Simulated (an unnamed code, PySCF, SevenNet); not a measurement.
## How well does each level of theory give the lattice parameter a of diamond?

Reference value: 3.553 Å (measured, static lattice: zero-point anharmonic expansion removed, our sources range from 3.543 to 3.555; as tabulated in Mejia-Rodriguez and Trickey (2018), arXiv:1807.09216).

```csv
level (code),value (Å),error (%)
SevenNet-0,3.571,+0.51
LDA (unnamed code),3.532,-0.59
PBE (unnamed code),3.572,+0.53
PBE-D4 (unnamed code),3.557,+0.11
B3LYP (VWN-RPA form) (unnamed code),3.568,+0.42
MP2 (PySCF),3.537 ± 0.02,-0.45
CCSD(T) (PySCF),3.552 ± 0.02,-0.03
```

Once the reference is moved by up to 0.28 % (a margin picked here for doubts on the reference and the settings) and values within 0.10 % count as equal, the nearest can be CCSD(T) (-0.03 %), PBE-D4 (+0.11 %), B3LYP (VWN-RPA form) (+0.42 %), MP2 (-0.45 %) or SevenNet-0 (+0.51 %). Within 2 %: SevenNet-0, LDA, PBE, PBE-D4, B3LYP (VWN-RPA form), MP2, CCSD(T).

A ± on a computed value is a rough bar: the spread of its extrapolation, a floor set from checks against published values, or a statistical error. Cutoffs and k meshes differ between the levels. The unnamed code's density-functional and Hartree–Fock values are scalar-relativistic unless marked +SOC, with PAW data made under PBE.

Machine-learned potentials (SevenNet-0) are trained on DFT data: a solid inside that data is no test of them.

Differences are worked out from the printed values.

The unnamed code is a program for electronic structure.
